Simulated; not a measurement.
## Formation enthalpy of some silicides

Method: PBE-D3(BJ) (plane waves, PAW; the unnamed code). References are measured values at room or unstated temperature, uncorrected unless marked, so that the deviations hold thermal and zero-point effects besides the level's error.

Values in eV/atom.

| solid | reference | PBE-D3(BJ) | deviation (eV/atom) |
|---|---|---|---|
| B20 (FeSi-type) RuSi | -0.602 | -0.726 | -0.124 |
| antifluorite Mg₂Si | -0.269 | -0.162 | +0.107 |
| C11b MoSi₂ | -0.496 | -0.627 | -0.131 |
| A15 V₃Si (cubic form, which distorts at low temperature) | -0.481 | -0.524 | -0.043 |
| ZrSi₂ (Cmcm, No. 63) | -0.625 | -0.769 | -0.144 |
| C11b WSi₂ | -0.283 | -0.474 | -0.191 |
| fluorite CoSi₂ | -0.362 | -0.568 | -0.206 |
| B20 (FeSi-type) CoSi | -0.511 | -0.738 | -0.227 |
| B20 (FeSi-type) FeSi | -0.400 | -0.643 | -0.243 |
| A15 Mo₃Si | -0.324 | -0.378 | -0.054 |

Over these 10 solids the mean deviation is -0.126 eV/atom, the mean absolute deviation 0.147 eV/atom (median 0.138 eV/atom), and the worst case B20 (FeSi-type) FeSi at -0.243 eV/atom; the value is below the reference in 9 of 10 cases.

Spin–orbit coupling is left out, also for the solids with elements from indium on (C11b WSi2); its size isn't shown.

Formation is from the elements' reference phases, gases as molecules.

Differences are worked out from the printed values.

The solid named is at each level's own relaxed cell; a reference phase can be a single point on another level's cell. Caveats: symmetry holds this phase in the static calculation, where it need not be a minimum (A15 V3Si); the relaxation could not lower the start's symmetry, so the cell can be a saddle point above a distorted one (ZrSi2). The unnamed code's density-functional and Hartree–Fock values are scalar-relativistic unless marked +SOC, with PAW data made under PBE.

Run without spin polarisation: B20 (FeSi-type) RuSi, C11b MoSi2, A15 V3Si, ZrSi2, C11b WSi2, B20 (FeSi-type) CoSi.

Not in this set, of the silicides and borides with a reference value in our tables and a result at some level: 39 for no value at PBE-D3(BJ) (not run, a failed fit, an unstable or unbound cell, or a value held back for tests); 17 for a reference of another kind, counted apart; 4 for a doubt noted on the run at PBE-D3(BJ); 2 for a run that ended without the magnetic order (PBE-D3(BJ)); 1 for a run that failed a test (PBE-D3(BJ)). These can be a level's best or worst cases. At least 8 more with a reference value are held back for tests. Solids without a released value at any level aren't counted. Sums of energies from LAMMPS, tight-binding programs and other DFT programs aren't taken. Layered and molecular crystals are counted apart.

References as tabulated in Wang et al. (2021), doi:10.1038/s41598-021-94550-5; the CRC Handbook.
